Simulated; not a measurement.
# Tetradymite Sb₂Te₃, bulk modulus

Reference value: 36.1 ± 0.9 GPa (measured, temperature not stated, no zero-point or thermal correction; as tabulated in Sans et al. (2019), arXiv:1907.08317).

```json
[
 {"level (code)": "LDA", "value (GPa)": "43.8", "cell (Å³/atom)": "30.72"},
 {"level (code)": "PBE", "value (GPa)": "13.6", "cell (Å³/atom)": "34.16"},
 {"level (code)": "PBEsol", "value (GPa)": "36.8", "cell (Å³/atom)": "31.47"},
 {"level (code)": "r²SCAN", "value (GPa)": "[?]", "cell (Å³/atom)": "34.09"}
]
```

Problem. Fill in the missing entries.

Solution. 
- r²SCAN, value (GPa): 17.9

Differences against the reference: LDA +21 %, PBE -62 %, PBEsol +1.9 %, r²SCAN -50 %.

The reference's temperature isn't stated, so close values are not ranked against it. Off by more than 20 % (a bound picked here): LDA (+21 %), PBE (-62 %), r²SCAN (-50 %). PBE and r²SCAN keep the tetradymite structure, but with no dispersion term they hold its layers too weakly: the c axis relaxes to 31.4 and 31.8 Å, against 29.5 Å in LDA and 29.8 Å in PBEsol, and the widened gaps between layers are easily squeezed.

The measured value isn't corrected to a static lattice, so vibrations enter the comparison. A static lattice is as a rule stiffer than a warm one, by over a tenth in soft solids.  LDA, PBE, PBEsol, r²SCAN: the cell comes from a level without a dispersion term, which matters for the spacing of layers, chains or molecules. Each level is taken at its own relaxed cell. Cutoffs differ between the levels. The program's density-functional and Hartree–Fock values are scalar-relativistic unless marked +SOC, with PAW data made under PBE.

Differences are worked out from the printed values.
